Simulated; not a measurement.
Lattice thermal conductivity (direction average) of GaSb (zinc blende, F-43m) from a three-phonon Boltzmann calculation with natural isotopes, r2SCAN; third-order constants from a 54-atom supercell out to 5.6 Å, harmonic mesh 6×6×6, k mesh 6×6×6, scattering mesh 15×15×15. Dynamical quadrupoles are not included, which affects long acoustic waves in this non-centrosymmetric crystal.

| T (K) | κ (W/m/K) |
|---|---|
| 200 | 61.9 |
| 250 | 49.0 |
| 300 | 40.6 |
| 400 | 30.4 |
| 500 | 24.4 |
| 600 | ? |

Fit a power law y = A x^b to κ (y) against T (x) over the rows shown, predict the withheld row, and say how far to trust it.

With u = ln x and v = ln y, the means are 5.746 and 3.666, Σ(u−ū)(v−v̄) = -0.5407 and Σ(u−ū)² = 0.5325, so the slope is -1.02 and the intercept 9.501. The largest residual of the fit is 0.31. At x = 600 it predicts 20.2; the computed value is 20.3, so the extrapolation misses by -0.1 (-0.6 %). The form of the fit is imposed, not derived, and one withheld row is a single test of it.

Computed at 300 K against measurement: lattice thermal conductivity 41 computed, 40 measured W/(m K) (+2 %; Cormac Toher, Corey Oses, Jose J. Plata et al., Physical Review Materials (2017), arXiv:1611.05714).  

Four-phonon, boundary and defect scattering are left out; adding them would lower the computed value.

Whether this phase is the stable one at each condition was not tested.
